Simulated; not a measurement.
# Al₂H₂ (singlet): from Hartree-Fock to the top rungs at distance Al1–Al2 = 2.056 Å, 6-31G, part 2 of 2

Gaussian basis; 6-31G, core rule «outside noble gas», up to 10 orbitals frozen. Earlier steps stand in the parts before.

### Step 12. CASSCF and NEVPT2, 2 electrons in 2 orbitals

The input, in.yaml:

```yaml
crystal:
  periodic: [false, false, false]
  atoms:
    - {symbol: Al, position_ang: [0.000000, -0.119786, 1.020997]}
    - {symbol: Al, position_ang: [0.000000, 0.119786, -1.020997]}
    - {symbol: H, position_ang: [0.000000, 1.177616, 1.995124]}
    - {symbol: H, position_ang: [0.000000, -1.177616, -1.995124]}
basis:
  gaussian: {orbitals: 6-31G}
correlation: {method: sc_nevpt2, electrons: outside_noble_gas, active_space: {window: {electrons: 2, orbitals: 2}}}
```

Started as:

```
dft run in.yaml --threads 1 --pin off --events-out ev --progress --plain --max-ram 4096MiB --backend cpu
```

Standard output (excerpt; [...] marks lines left out):

```text
Functional definition: HF
  name "HF"
  cite "Fock, Z. Phys. 61, 126 (1930) doi:10.1007/BF01340294"
  parent pbe
[...]
340 factors; integrals over basis functions are off by at most 1.5e-4 eV
[...]
mean field -13191.81747608 eV, -484.7903505110 hartree, gradient 4.9e-6 eV, S^2 0.000000; 0 other end points of the search recorded, 0 dependent functions left out; unrestricted orbitals would lower it
reference -13191.81747608 eV, -484.7903505110 hartree; 14, 14 occupied and 16, 16 virtual orbitals, 340 factors
state -13192.55331406 eV, -484.8173920580 hartree
state -13192.55331406 eV, -484.8173920580 hartree; corrected -13193.95464394 eV, -484.8688899812 hartree
state -13192.02803561 eV, -484.7980884309 hartree
state -13192.02803561 eV, -484.7980884309 hartree; corrected -13193.64696185 eV, -484.8575828728 hartree
state -13192.55331406 eV, -484.8173920580 hartree; corrected -13193.95464394 eV, -484.8688899812 hartree
Total energy: -13193.95464394 eV, -484.8688899812 hartree
```

It took 0.45 s on 1 thread of AMD EPYC 7R13, shared host.

From the report: 2 determinants; active occupations 1.82, 0.18.

### Step 13. CASSCF and MRCISD+Q, 8 electrons in 10 orbitals

Edit in.yaml of step 12 so:

```diff
@@ -9,2 +9,2 @@
   gaussian: {orbitals: 6-31G}
-correlation: {method: sc_nevpt2, electrons: outside_noble_gas, active_space: {window: {electrons: 2, orbitals: 2}}}
+correlation: {method: fic_mrcisd_q, electrons: outside_noble_gas, active_space: {window: {electrons: 8, orbitals: 10}, shells: [{species: Al, l: s, shell: 3}, {species: Al, l: p, shell: 3}, {species: H, l: s, shell: 1}]}}
```

Started as:

```
dft run in.yaml --threads 2 --pin off --events-out ev --progress --plain --max-ram 24576MiB --backend cuda --devices 0, --max-vram 18GiB
```

Standard output (excerpt; [...] marks lines left out):

```text
Functional definition: HF
  name "HF"
  cite "Fock, Z. Phys. 61, 126 (1930) doi:10.1007/BF01340294"
  parent pbe
[...]
612 factors; integrals over basis functions are off by at most 1.3e-7 eV
[...]
mean field -13191.81756660 eV, -484.7903538375 hartree, gradient 5.5e-6 eV, S^2 0.000000; 0 other end points of the search recorded, 0 dependent functions left out; unrestricted orbitals would lower it
reference -13191.81756660 eV, -484.7903538375 hartree; 14, 14 occupied and 16, 16 virtual orbitals, 612 factors
state -13194.08761856 eV, -484.8737767085 hartree
contracted CI cycle   1: correlation 0.00000000 eV, 0.0000000000 hartree, residual 4.19e0 eV
contracted CI cycle   2: correlation -0.48728895 eV, -0.0179075385 hartree, residual 1.14e0 eV
contracted CI cycle   3: correlation -0.51740511 eV, -0.0190142870 hartree, residual 3.13e-1 eV
contracted CI cycle   4: correlation -0.51931365 eV, -0.0190844245 hartree, residual 8.39e-2 eV
contracted CI cycle   5: correlation -0.51946843 eV, -0.0190901128 hartree, residual 2.19e-2 eV
contracted CI cycle   6: correlation -0.51947959 eV, -0.0190905228 hartree, residual 6.47e-3 eV
contracted CI cycle   7: correlation -0.51948046 eV, -0.0190905550 hartree, residual 1.74e-3 eV
contracted CI cycle   8: correlation -0.51948053 eV, -0.0190905573 hartree, residual 4.98e-4 eV
state -13194.08761856 eV, -484.8737767085 hartree; corrected -13194.61680666 eV, -484.8932240122 hartree
Total energy: -13194.61680666 eV, -484.8932240122 hartree
Checks for a lower state left out: starts, orbital_swaps
```

Run time: 8.5 s. Hardware: 1 × H100 (card shared with other runs) with 2 threads of AMD EPYC 7R13, shared host; peak host memory 0.83 GiB.

From the report: 11,124 determinants; active occupations 1.97, 1.97, 1.96, 1.83, 0.15, 0.04, 0.04, 0.02, 0.02, 0.01.

### Step 14. CASSCF and NEVPT2, 8 electrons in 10 orbitals

The input, in.yaml:

```yaml
crystal:
  periodic: [false, false, false]
  atoms:
    - {symbol: Al, position_ang: [0.000000, -0.119786, 1.020997]}
    - {symbol: Al, position_ang: [0.000000, 0.119786, -1.020997]}
    - {symbol: H, position_ang: [0.000000, 1.177616, 1.995124]}
    - {symbol: H, position_ang: [0.000000, -1.177616, -1.995124]}
basis:
  gaussian: {orbitals: 6-31G}
correlation: {method: sc_nevpt2, electrons: outside_noble_gas, active_space: {window: {electrons: 8, orbitals: 10}, shells: [{species: Al, l: s, shell: 3}, {species: Al, l: p, shell: 3}, {species: H, l: s, shell: 1}]}}
```

Launched as before.

Standard output:

```text
Functional definition: HF
  name "HF"
  cite "Fock, Z. Phys. 61, 126 (1930) doi:10.1007/BF01340294"
  parent pbe
  exchange = exact_x
  correlation = 0
612 factors; integrals over basis functions are off by at most 1.3e-7 eV
mean field evaluation 1: about -13191.3005 eV, gradient 7.9e0 eV
mean field evaluation 2: about -13191.3052 eV, gradient 7.9e0 eV
mean field evaluation 4: about -13191.8116 eV, gradient 6.2e-1 eV
mean field evaluation 8: about -13191.8176 eV, gradient 8.8e-4 eV
mean field -13191.81756660 eV, -484.7903538375 hartree, gradient 5.5e-6 eV, S^2 0.000000; 0 other end points of the search recorded, 0 dependent functions left out; unrestricted orbitals would lower it
reference -13191.81756660 eV, -484.7903538375 hartree; 14, 14 occupied and 16, 16 virtual orbitals, 612 factors
state -13194.08761856 eV, -484.8737767085 hartree
state -13194.08761856 eV, -484.8737767085 hartree; corrected -13194.45404993 eV, -484.8872428127 hartree
Total energy: -13194.45404993 eV, -484.8872428127 hartree
Checks for a lower state left out: starts, orbital_swaps
```

Wall time 4 s (1 × H100 (card shared with other runs) with 2 threads of AMD EPYC 7R13, shared host); peak host memory 0.75 GiB.

From the report: 11,124 determinants; active occupations 1.97, 1.97, 1.96, 1.83, 0.15, 0.04, 0.04, 0.02, 0.02, 0.01.

### Step 15. Full CI

Edit in.yaml of step 14 so:

```diff
@@ -9,2 +9,2 @@
   gaussian: {orbitals: 6-31G}
-correlation: {method: sc_nevpt2, electrons: outside_noble_gas, active_space: {window: {electrons: 8, orbitals: 10}, shells: [{species: Al, l: s, shell: 3}, {species: Al, l: p, shell: 3}, {species: H, l: s, shell: 1}]}}
+correlation: {method: fci, electrons: outside_noble_gas}
```

Launched as before.

Standard output:

```text
Functional definition: HF
  name "HF"
  cite "Fock, Z. Phys. 61, 126 (1930) doi:10.1007/BF01340294"
  parent pbe
  exchange = exact_x
  correlation = 0
612 factors; integrals over basis functions are off by at most 1.3e-7 eV
mean field evaluation 1: about -13191.3005 eV, gradient 7.9e0 eV
mean field evaluation 2: about -13191.3052 eV, gradient 7.9e0 eV
mean field evaluation 4: about -13191.8116 eV, gradient 6.2e-1 eV
mean field evaluation 8: about -13191.8176 eV, gradient 8.8e-4 eV
mean field -13191.81756660 eV, -484.7903538375 hartree, gradient 5.5e-6 eV, S^2 0.000000; 0 other end points of the search recorded, 0 dependent functions left out; unrestricted orbitals would lower it
10 core orbitals not correlated: weight in the atoms' cores, before any rotation towards them, 1.000 or more for the frozen orbitals, at most 0.000 for the correlated occupied ones
reference -13191.81756660 eV, -484.7903538375 hartree; 4, 4 occupied and 16, 16 virtual orbitals, 612 factors
state -13194.62785531 eV, -484.8936300428 hartree
Total energy: -13194.62785531 eV, -484.8936300428 hartree
```

Run time: 9 s. Hardware: 1 × H100 (card shared with other runs) with 2 threads of AMD EPYC 7R13, shared host; peak host memory 0.75 GiB.

From the report: 5,883,561 determinants, symmetry Ag.

### Step 16. How many determinants matter

Natural occupations of the FCI state about the gap (report; correlated orbitals 1 to 10): 1.965, 1.962, 1.947, 1.807, 0.146, 0.054, 0.040, 0.022, 0.015, 0.014. The count of effectively unpaired electrons, Σ n²(2 − n)², is 0.24; a single determinant of this spin has 0.

### Step 17. All levels against the top one

The yardstick is full CI for this spin, exact in this basis with these frozen cores. Rows without a time are mean-field rows or come out of runs for another level: lower rungs of the coupled-cluster runs, CASSCF and MRCISD of the multireference runs, or the Hartree-Fock search. The times of RCCSD(T) include forces.

Differences are taken before rounding.

```csv
method,energy from the lowest RHF (kJ/mol),from FCI (kJ/mol),time
RHF,0.0,+271.2,
UHF,-26.7,+244.5,0.66 s
RMP2,-183.5,+87.7,
CISD,-243.8,+27.4,0.39 s
RCCSD,-262.0,+9.2,
RCCSD(T),-268.3,+2.9,0.48 s
BCCD(T),-268.1,+3.0,0.39 s
RCCSDT,-270.3,+0.8,
RCCSDT(Q),-271.0,+0.2,0.78 s
RCCSDTQ,-271.1,0.0,4.2 s
CASSCF pair,-71.0,+200.2,
NEVPT2 pair,-206.2,+65.0,0.45 s
CASSCF valence,-219.0,+52.1,
NEVPT2 valence,-254.4,+16.8,4 s (GPU)
MRCISD valence,-269.2,+2.0,
MRCISD+Q valence,-270.1,+1.1,8.5 s (GPU)
FCI,-271.2,0,9 s (GPU)
```

Some runs used a GPU and others CPU threads alone; cost is compared among the CPU runs only.

Among the levels timed on like hardware, those that no quicker one beats, quickest first: BCCD(T) (0.39 s, +3.0 kJ/mol); RCCSD(T) (0.48 s, +2.9 kJ/mol); RCCSDT(Q) (0.78 s, +0.2 kJ/mol); RCCSDTQ (4.2 s, 0.0 kJ/mol).

Not comparable, so not listed: CCSD(T) on UHF; CCSDT(Q) on UHF; CCSDTQ on UHF; CASSCF and MRCISD+Q, 2 electrons in 2 orbitals (they don't share determinant, frozen orbitals or solution with the rows shown, or repeat one).

### Step 18. Summary of results

What follows sums up all 2 parts.

| quantity | value |
| --- | --- |
| FCI from the RHF energy | -2.8104 eV |
| RMP2 from FCI | +87.7 kJ/mol |
| RCCSD from FCI | +9.2 kJ/mol |
| RCCSD(T) from FCI | +2.9 kJ/mol |
| RCCSDT(Q) from FCI | +0.2 kJ/mol |
| NEVPT2 pair from FCI | +65.0 kJ/mol |
| NEVPT2 valence from FCI | +16.8 kJ/mol |
| MRCISD+Q valence from FCI | +1.1 kJ/mol |
| levels within 1 kcal/mol (43 meV) | RCCSD(T), BCCD(T), RCCSDT, RCCSDT(Q), RCCSDTQ, MRCISD valence, MRCISD+Q valence |
| T1 diagnostic | 0.023 |
| effectively unpaired electrons | 0.24 |

What this shows: RCCSD(T) lands +2.9 kJ/mol from the yardstick (1.1 % of the correlation energy). The occupations show static correlation (0.24 effectively unpaired electrons where one determinant has 0). Of the multireference levels listed MRCISD+Q valence comes nearest in total energy (+1.1 kJ/mol), which doesn't show that its space is the better one. These misses are within one basis, not against nature.

RCCSDTQ reaches 0.0 kJ/mol from the reference in 4.2 s; the quickest level in the cost chart, BCCD(T), takes 0.39 s and misses by 3.0 kJ/mol.
